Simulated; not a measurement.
# BSiNH+ (triplet): correlated methods under varied settings, part 2 of 2

Gaussian basis; the settings change from run to run. The steps go on from the part before.

## 7. BCCD(T) on ROHF/cc-pVDZ

in.yaml reads:

```yaml
crystal:
  periodic: [false, false, false]
  atoms:
    - {symbol: B, position_ang: [0.000000, 0.016116, 1.931055]}
    - {symbol: N, position_ang: [0.000000, 0.074561, 0.673291]}
    - {symbol: Si, position_ang: [0.000000, -0.093854, -1.030677]}
    - {symbol: H, position_ang: [0.000000, 1.406192, -1.349441]}
basis:
  gaussian: {orbitals: cc-pVDZ}
total_charge: 1
magnetization: {spin_polarized: false, initial_magnetization: 2}
correlation: {method: bccd_t, electrons: valence, diis_vectors: 4}
scf: {lower_state_search: off}
output: {forces: true}
```

On the command line:

```sh
$ dft run in.yaml --threads 1 --pin off --events-out ev --progress --plain --max-ram 2393MiB
```

Output:

```text
Functional definition: HF
  name "HF"
  cite "Fock, Z. Phys. 61, 126 (1930) doi:10.1007/BF01340294"
  parent pbe
  exchange = exact_x
  correlation = 0
these checks for a lower state are left out or cut short: starts, cluster_reference, orbital_swaps, neighbouring_geometries, increment
497 factors; integrals over basis functions are off by at most 1.2e-3 eV
mean field evaluation 1: about -10011.8477 eV, gradient 6.1e1 eV
mean field evaluation 2: about -10011.9255 eV, gradient 6.1e1 eV
mean field evaluation 4: about -10020.9746 eV, gradient 1.0e1 eV
mean field evaluation 8: about -10021.4639 eV, gradient 1.3e0 eV
mean field evaluation 16: about -10021.4951 eV, gradient 1.3e-6 eV
mean field -10021.49507177 eV, -368.2831510740 hartree, gradient 1.4e-6 eV, S^2 2.000000; 0 other end points of the search recorded, 0 dependent functions left out
7 core orbitals not correlated: weight in the atoms' cores, before any rotation towards them, 1.000 or more for the frozen orbitals, at most 0.000 for the correlated occupied ones
reference -10021.49507177 eV, -368.2831510740 hartree; 7, 5 occupied and 37, 39 virtual orbitals, 497 factors
second order -7.20573383 eV of doubles, -0.07785504 eV of singles
cycle   1  -7.47768216 eV  change   -1.9e-1 eV  update   9.9e-2
cycle   2  -7.75521819 eV  change   -2.8e-1 eV  update   4.0e-2
cycle   3  -7.86319607 eV  change   -1.1e-1 eV  update   3.0e-2
cycle   4  -7.85696656 eV  change    6.2e-3 eV  update   1.4e-2
cycle   5  -7.85271129 eV  change    4.3e-3 eV  update   8.3e-3
cycle   6  -7.85120611 eV  change    1.5e-3 eV  update   3.8e-3
cycle   7  -7.85222047 eV  change   -1.0e-3 eV  update   2.1e-3
cycle   8  -7.85312605 eV  change   -9.1e-4 eV  update   9.8e-4
cycle   9  -7.85321669 eV  change   -9.1e-5 eV  update   5.3e-4
cycle  10  -7.85350399 eV  change   -2.9e-4 eV  update   3.0e-4
cycle  11  -7.85346131 eV  change    4.3e-5 eV  update   1.4e-4
cycle  12  -7.85346700 eV  change   -5.7e-6 eV  update   9.1e-5
cycle  13  -7.85346475 eV  change    2.3e-6 eV  update   5.3e-5
cycle  14  -7.85345488 eV  change    9.9e-6 eV  update   3.4e-5
cycle  15  -7.85345958 eV  change   -4.7e-6 eV  update   2.0e-5
cycle  16  -7.85345808 eV  change    1.5e-6 eV  update   1.2e-5
cycle  17  -7.85345843 eV  change   -3.6e-7 eV  update   7.2e-6
cycle  18  -7.85345965 eV  change   -1.2e-6 eV  update   3.4e-6
cycle  19  -7.85345927 eV  change    3.8e-7 eV  update   2.2e-6
cycle  20  -7.85345973 eV  change   -4.5e-7 eV  update   1.3e-6
perturbative correction -0.38259500 eV, -0.0140601068 hartree
the calculation of the forces begins
Total energy: -10029.73112649 eV, -368.5858205026 hartree
Atom 0 at     0.000000     0.016116     1.931055 Å, force    -0.000000    -0.208123     3.218761 eV/Å
Atom 1 at     0.000000     0.074561     0.673291 Å, force     0.000000    -0.517866    -4.274729 eV/Å
Atom 2 at     0.000000    -0.093854    -1.030677 Å, force    -0.000000     0.968628     1.759633 eV/Å
Atom 3 at     0.000000     1.406192    -1.349441 Å, force    -0.000000    -0.242639    -0.703665 eV/Å
Dipole moment:     0.000000    -0.050230    -0.212822 e Å
Checks for a lower state left out: starts, cluster_reference, orbital_swaps, neighbouring_geometries, increment
```

It took 8 s on 1 thread of Arm Neoverse V1, shared host.

From the report: correlation -8.2361 eV; largest double amplitude 0.05.

## 8. CCSD(T) on UHF/cc-pVDZ

in.yaml reads:

```yaml
crystal:
  periodic: [false, false, false]
  atoms:
    - {symbol: B, position_ang: [0.000000, 0.016116, 1.931055]}
    - {symbol: N, position_ang: [0.000000, 0.074561, 0.673291]}
    - {symbol: Si, position_ang: [0.000000, -0.093854, -1.030677]}
    - {symbol: H, position_ang: [0.000000, 1.406192, -1.349441]}
basis:
  gaussian: {orbitals: cc-pVDZ, point_charges: [{charge: 0.50, position_ang: [3.335, -0.224, -0.106]}]}
total_charge: 1
magnetization: {spin_polarized: true, initial_magnetization: 2}
correlation: {method: ccsd_t, electrons: outside_noble_gas}
```

The command is unchanged.

Output:

```text
Functional definition: HF
  name "HF"
  cite "Fock, Z. Phys. 61, 126 (1930) doi:10.1007/BF01340294"
  parent pbe
  exchange = exact_x
  correlation = 0
497 factors; integrals over basis functions are off by at most 1.2e-3 eV
mean field evaluation 1: about -10009.7107 eV, gradient 4.6e1 eV
mean field evaluation 2: about -10009.7892 eV, gradient 4.6e1 eV
mean field evaluation 4: about -10019.4844 eV, gradient 3.9e0 eV
mean field evaluation 8: about -10019.7506 eV, gradient 3.8e-1 eV
mean field evaluation 16: about -10019.7576 eV, gradient 6.0e-6 eV
mean field evaluation 32: about -10017.7028 eV, gradient 2.5e0 eV
mean field evaluation 64: about -10016.1809 eV, gradient 5.8e0 eV
mean field evaluation 96: about -10015.8823 eV, gradient 5.5e-2 eV
mean field evaluation 128: about -10016.5463 eV, gradient 1.9e-2 eV
mean field evaluation 160: about -10017.1062 eV, gradient 8.2e-3 eV
mean field evaluation 192: about -10016.4913 eV, gradient 1.8e-2 eV
mean field evaluation 224: about -10016.6571 eV, gradient 1.0e-2 eV
mean field evaluation 256: about -10015.8318 eV, gradient 9.3e-4 eV
mean field evaluation 288: about -10015.5247 eV, gradient 4.4e-1 eV
mean field evaluation 320: about -10010.1403 eV, gradient 2.9e1 eV
mean field evaluation 352: about -10017.1087 eV, gradient 1.0e-1 eV
mean field -10019.75758390 eV, -368.2192995725 hartree, gradient 6.0e-6 eV, S^2 2.046891; 9 other end points of the search recorded, 0 dependent functions left out
determinant -10019.75758390 eV, -368.2192995725 hartree, with singles and doubles -10027.44056603 eV, -368.5016439581 hartree
determinant -10017.30480844 eV, -368.1291617371 hartree, with singles and doubles -10024.57396191 eV, -368.3962981998 hartree
determinant -10017.10618570 eV, -368.1218624862 hartree, with singles and doubles -10024.37942954 eV, -368.3891492672 hartree
determinant -10016.65722561 eV, -368.1053635071 hartree, with singles and doubles -10023.32973059 eV, -368.3505735422 hartree
determinant -10016.54639743 eV, -368.1012906466 hartree, with singles and doubles -10024.49739364 eV, -368.3934843679 hartree
determinant -10016.49110795 eV, -368.0992587957 hartree, with singles and doubles -10023.10039142 eV, -368.3421454831 hartree
7 core orbitals not correlated: weight in the atoms' cores, before any rotation towards them, 1.000 or more for the frozen orbitals, at most 0.000 for the correlated occupied ones
reference -10019.75758390 eV, -368.2192995725 hartree; 7, 5 occupied and 37, 39 virtual orbitals, 497 factors
second order -7.11630592 eV of doubles, -0.00000000 eV of singles
cycle   1  -7.68418942 eV  change   -1.2e-3 eV  update   2.5e-3
cycle   2  -7.68530924 eV  change   -1.1e-3 eV  update   1.9e-3
cycle   3  -7.68514481 eV  change    1.6e-4 eV  update   9.4e-4
cycle   4  -7.68564677 eV  change   -5.0e-4 eV  update   3.9e-4
cycle   5  -7.68607710 eV  change   -4.3e-4 eV  update   1.2e-4
cycle   6  -7.68621615 eV  change   -1.4e-4 eV  update   6.4e-5
cycle   7  -7.68615314 eV  change    6.3e-5 eV  update   3.1e-5
cycle   8  -7.68611380 eV  change    3.9e-5 eV  update   9.9e-6
cycle   9  -7.68610835 eV  change    5.5e-6 eV  update   3.9e-6
perturbative correction -0.34991517 eV, -0.0128591454 hartree
Total energy: -10027.79360741 eV, -368.5146179898 hartree
```

Wall time 6.5 s (1 thread of Arm Neoverse V1, shared host).

From the report: ⟨S²⟩ of the determinant 2.047 (pure triplet: 2.00); correlation -8.0360 eV; T1 0.027; largest double amplitude 0.03.

## 9. CCSD on UHF/cc-pVDZ

in.yaml: that of step 8 with these lines changed.

```diff
@@ -8,5 +8,6 @@
 basis:
-  gaussian: {orbitals: cc-pVDZ, point_charges: [{charge: 0.50, position_ang: [3.335, -0.224, -0.106]}]}
+  gaussian: {orbitals: cc-pVDZ}
 total_charge: 1
 magnetization: {spin_polarized: true, initial_magnetization: 2}
-correlation: {method: ccsd_t, electrons: outside_noble_gas}
+correlation: {method: ccsd, electrons: all}
+scf: {lower_state_search: full}
```

The command is unchanged.

Output:

```text
Functional definition: HF
  name "HF"
  cite "Fock, Z. Phys. 61, 126 (1930) doi:10.1007/BF01340294"
  parent pbe
  exchange = exact_x
  correlation = 0
497 factors; integrals over basis functions are off by at most 1.2e-3 eV
mean field evaluation 1: about -10011.7485 eV, gradient 4.5e1 eV
mean field evaluation 2: about -10011.8274 eV, gradient 4.5e1 eV
mean field evaluation 4: about -10021.4106 eV, gradient 3.9e0 eV
mean field evaluation 8: about -10021.6803 eV, gradient 3.7e-1 eV
mean field evaluation 16: about -10021.6869 eV, gradient 6.6e-6 eV
mean field evaluation 32: about -10017.7225 eV, gradient 4.0e-2 eV
mean field evaluation 64: about -10019.1936 eV, gradient 5.0e-1 eV
mean field evaluation 96: about -10016.0104 eV, gradient 9.3e0 eV
mean field evaluation 128: about -10017.9891 eV, gradient 5.6e0 eV
mean field evaluation 160: about -10013.6114 eV, gradient 2.3e1 eV
mean field evaluation 192: about -10021.6869 eV, gradient 5.0e-6 eV
mean field evaluation 224: about -10021.6869 eV, gradient 4.1e-3 eV
mean field evaluation 256: about -10017.7367 eV, gradient 3.4e-4 eV
mean field evaluation 288: about -10019.1392 eV, gradient 1.3e-2 eV
mean field evaluation 320: about -10016.9876 eV, gradient 1.3e1 eV
mean field evaluation 352: about -10017.4533 eV, gradient 2.0e-2 eV
mean field evaluation 384: about -10019.0717 eV, gradient 2.9e-1 eV
mean field evaluation 416: about -10009.7744 eV, gradient 1.5e1 eV
mean field evaluation 448: about -10017.8947 eV, gradient 5.4e-1 eV
mean field evaluation 480: about -10016.8162 eV, gradient 4.2e0 eV
mean field evaluation 512: about -10017.7367 eV, gradient 8.1e-4 eV
mean field evaluation 544: about -10019.0789 eV, gradient 3.6e-3 eV
mean field evaluation 576: about -10018.4239 eV, gradient 7.3e-2 eV
mean field evaluation 608: about -10015.3128 eV, gradient 1.5e-3 eV
mean field evaluation 640: about -10018.2837 eV, gradient 6.3e-1 eV
mean field evaluation 672: about -10011.0941 eV, gradient 8.8e0 eV
mean field evaluation 704: about -10014.8457 eV, gradient 2.3e-3 eV
mean field evaluation 736: about -10014.3817 eV, gradient 1.4e0 eV
mean field evaluation 768: about -10017.4438 eV, gradient 5.2e0 eV
mean field evaluation 800: about -10019.0789 eV, gradient 2.4e-2 eV
mean field evaluation 832: about -10018.3393 eV, gradient 8.6e-3 eV
mean field evaluation 864: about -10018.0388 eV, gradient 9.5e-4 eV
mean field evaluation 896: about -10017.8179 eV, gradient 4.1e-1 eV
mean field evaluation 928: about -10016.5681 eV, gradient 7.5e-4 eV
mean field evaluation 960: about -10021.6278 eV, gradient 9.3e-1 eV
mean field evaluation 992: about -10021.6869 eV, gradient 1.5e-3 eV
mean field evaluation 1024: about -10021.6869 eV, gradient 6.0e-4 eV
mean field evaluation 1056: about -10019.1392 eV, gradient 8.6e-3 eV
mean field evaluation 1088: about -10018.0388 eV, gradient 1.0e-3 eV
mean field evaluation 1120: about -10018.1949 eV, gradient 5.7e-1 eV
mean field -10021.68693059 eV, -368.2902017557 hartree, gradient 6.6e-6 eV, S^2 2.048764; 18 other end points of the search recorded, 0 dependent functions left out
determinant -10021.68693059 eV, -368.2902017557 hartree, with singles and doubles -10029.65638744 eV, -368.5830738930 hartree
determinant -10019.13924872 eV, -368.1965761738 hartree, with singles and doubles -10026.69471450 eV, -368.4742344201 hartree
determinant -10019.07894268 eV, -368.1943599678 hartree, with singles and doubles -10026.61941438 eV, -368.4714671916 hartree
determinant -10018.42432650 eV, -368.1703032669 hartree, with singles and doubles -10025.38551110 eV, -368.4261220826 hartree
determinant -10018.33926530 eV, -368.1671773255 hartree, with singles and doubles -10025.23688223 eV, -368.4206600724 hartree
determinant -10018.30130208 eV, -368.1657822028 hartree, with singles and doubles -10026.52156771 eV, -368.4678713928 hartree
determinant -10017.73673633 eV, -368.1450347942 hartree, with singles and doubles -10024.98102479 eV, -368.4112574847 hartree
reference -10021.68693059 eV, -368.2902017557 hartree; 14, 12 occupied and 37, 39 virtual orbitals, 497 factors
second order -7.41947073 eV of doubles, -0.00000000 eV of singles
cycle   1  -7.97081004 eV  change   -1.4e-3 eV  update   2.5e-3
cycle   2  -7.97190911 eV  change   -1.1e-3 eV  update   1.9e-3
cycle   3  -7.97182136 eV  change    8.8e-5 eV  update   9.6e-4
cycle   4  -7.97229975 eV  change   -4.8e-4 eV  update   4.0e-4
cycle   5  -7.97274680 eV  change   -4.5e-4 eV  update   1.2e-4
cycle   6  -7.97290814 eV  change   -1.6e-4 eV  update   6.9e-5
cycle   7  -7.97284217 eV  change    6.6e-5 eV  update   3.3e-5
cycle   8  -7.97280022 eV  change    4.2e-5 eV  update   1.0e-5
cycle   9  -7.97279455 eV  change    5.7e-6 eV  update   3.9e-6
Total energy: -10029.65972514 eV, -368.5831965513 hartree
```

It took 22 s on 1 thread of Arm Neoverse V1, shared host.

From the report: ⟨S²⟩ of the determinant 2.049 (pure triplet: 2.00); correlation -7.9728 eV; T1 0.018; largest double amplitude 0.05.

## 10. CCSD(T) on ROHF/6-31G*

in.yaml: that of step 9 with these lines changed.

```diff
@@ -8,6 +8,7 @@
 basis:
-  gaussian: {orbitals: cc-pVDZ}
+  gaussian: {orbitals: "6-31G*"}
 total_charge: 1
-magnetization: {spin_polarized: true, initial_magnetization: 2}
-correlation: {method: ccsd, electrons: all}
-scf: {lower_state_search: full}
+magnetization: {spin_polarized: false, initial_magnetization: 2}
+correlation: {method: ccsd_t, electrons: outside_noble_gas}
+scf: {lower_state_search: light}
+output: {forces: true}
```

Launched as before.

Output:

```text
Functional definition: HF
  name "HF"
  cite "Fock, Z. Phys. 61, 126 (1930) doi:10.1007/BF01340294"
  parent pbe
  exchange = exact_x
  correlation = 0
476 factors; integrals over basis functions are off by at most 1.2e-3 eV
mean field evaluation 1: about -10011.4849 eV, gradient 6.2e1 eV
mean field evaluation 2: about -10011.5399 eV, gradient 6.2e1 eV
mean field evaluation 4: about -10020.5049 eV, gradient 1.1e1 eV
mean field evaluation 8: about -10020.9721 eV, gradient 1.3e0 eV
mean field evaluation 16: about -10021.0023 eV, gradient 1.1e-6 eV
mean field evaluation 32: about -10018.5800 eV, gradient 1.5e-1 eV
mean field evaluation 64: about -10013.6404 eV, gradient 3.5e1 eV
mean field evaluation 96: about -10018.5800 eV, gradient 2.8e-3 eV
mean field evaluation 128: about -10017.2194 eV, gradient 5.8e-1 eV
mean field evaluation 160: about -10018.5700 eV, gradient 6.9e-1 eV
mean field evaluation 192: about -10012.8782 eV, gradient 1.8e1 eV
mean field evaluation 224: about -10017.4410 eV, gradient 6.2e-1 eV
mean field evaluation 256: about -10015.9144 eV, gradient 3.6e0 eV
mean field evaluation 288: about -10017.6935 eV, gradient 7.6e0 eV
mean field evaluation 320: about -10005.9814 eV, gradient 3.4e1 eV
mean field evaluation 352: about -10013.1787 eV, gradient 3.5e1 eV
mean field evaluation 384: about -10016.5443 eV, gradient 1.2e1 eV
mean field evaluation 416: about -10013.4822 eV, gradient 1.0e-1 eV
mean field evaluation 448: about -10016.5241 eV, gradient 5.8e0 eV
mean field evaluation 480: about -10013.9430 eV, gradient 2.7e-1 eV
mean field -10021.00230092 eV, -368.2650420794 hartree, gradient 1.1e-6 eV, S^2 2.000000; 6 other end points of the search recorded, 0 dependent functions left out
mean field evaluation 512: about -10021.1846 eV, gradient 2.2e-1 eV
mean field evaluation 544: about -10017.7945 eV, gradient 1.5e-3 eV
mean field evaluation 576: about -10010.7436 eV, gradient 3.3e1 eV
determinant -10021.00230092 eV, -368.2650420794 hartree, with singles and doubles -10028.72456849 eV, -368.5488301784 hartree
determinant -10018.58003712 eV, -368.1760255267 hartree, with singles and doubles -10025.72443670 eV, -368.4385773686 hartree
determinant -10017.79426924 eV, -368.1471490897 hartree, with singles and doubles -10025.52847645 eV, -368.4313759622 hartree
7 core orbitals not correlated: weight in the atoms' cores, before any rotation towards them, 1.000 or more for the frozen orbitals, at most 0.000 for the correlated occupied ones
reference -10021.00230092 eV, -368.2650420794 hartree; 7, 5 occupied and 37, 39 virtual orbitals, 476 factors
second order -7.07249039 eV of doubles, -0.07558386 eV of singles
cycle   1  -7.72428778 eV  change   -2.0e-3 eV  update   2.9e-3
cycle   2  -7.72530433 eV  change   -1.0e-3 eV  update   2.2e-3
cycle   3  -7.72521190 eV  change    9.2e-5 eV  update   1.2e-3
cycle   4  -7.72570832 eV  change   -5.0e-4 eV  update   5.0e-4
cycle   5  -7.72643186 eV  change   -7.2e-4 eV  update   1.5e-4
cycle   6  -7.72672763 eV  change   -3.0e-4 eV  update   7.8e-5
cycle   7  -7.72673099 eV  change   -3.4e-6 eV  update   3.0e-5
cycle   8  -7.72668996 eV  change    4.1e-5 eV  update   1.3e-5
cycle   9  -7.72668121 eV  change    8.8e-6 eV  update   5.6e-6
cycle  10  -7.72668459 eV  change   -3.4e-6 eV  update   2.3e-6
cycle  11  -7.72668304 eV  change    1.5e-6 eV  update   8.3e-7
perturbative correction -0.35334600 eV, -0.0129852259 hartree
the calculation of the forces begins
Total energy: -10029.08232995 eV, -368.5619776697 hartree
Atom 0 at     0.000000     0.016116     1.931055 Å, force    -0.000000    -0.157783     2.769235 eV/Å
Atom 1 at     0.000000     0.074561     0.673291 Å, force    -0.000000    -0.631709    -4.532112 eV/Å
Atom 2 at     0.000000    -0.093854    -1.030677 Å, force    -0.000000     1.075458     2.425405 eV/Å
Atom 3 at     0.000000     1.406192    -1.349441 Å, force    -0.000000    -0.285966    -0.662529 eV/Å
Dipole moment:     0.000000    -0.048334    -0.214416 e Å
```

Run time: 10 s. Hardware: 1 thread of Arm Neoverse V1, shared host.

From the report: correlation -8.0800 eV; T1 0.039; largest double amplitude 0.05.

## 11. All runs side by side

Where basis and cores are those of an earlier UCCSDT(Q)/cc-pVDZ run (-10029.7989 eV), and the state is the same kind, the miss against it is given.

```csv
level,correlated,functions,energy (eV),from UCCSDT(Q) (meV),time
CCSDT/STO-3G (on r2SCAN orbitals),all,20,-9909.3531,,7 s
BCCD(T) on ROHF/STO-3G,all,20,-9909.3079,,3.6 s
CCSD(T) on UHF/def2-SVP,all,51,-10025.7745,,12 s
HF/6-31G,,33,-10019.4870,,0.79 s
BCCD on ROHF/cc-pVDZ,outside noble gas,51,-10029.3485,450.4,10 s
BCCD(T) on ROHF/cc-pVDZ,valence,51,-10029.7311,67.8,8 s
CCSD(T) on UHF/cc-pVDZ (beside a point charge),outside noble gas,51,-10027.7936,,6.5 s
CCSD on UHF/cc-pVDZ,all,51,-10029.6597,,22 s
CCSD(T) on ROHF/6-31G*,outside noble gas,51,-10029.0823,,10 s
```

## 12. Summary of results

The summary covers parts 1 to 2.

| quantity | value |
| --- | --- |
| runs | 9 |
| quickest | HF/6-31G, 0.79 s |
| slowest | CCSD on UHF/cc-pVDZ, 22 s |

**Reading.** Total energies in different bases, with other cores or another treatment of relativity can't be set against each other. CCSD on UHF/cc-pVDZ took 27 times as long as HF/6-31G; the jobs differ in more than the method. Among the correlated runs with a miss given, it spans +68 to +450 meV.
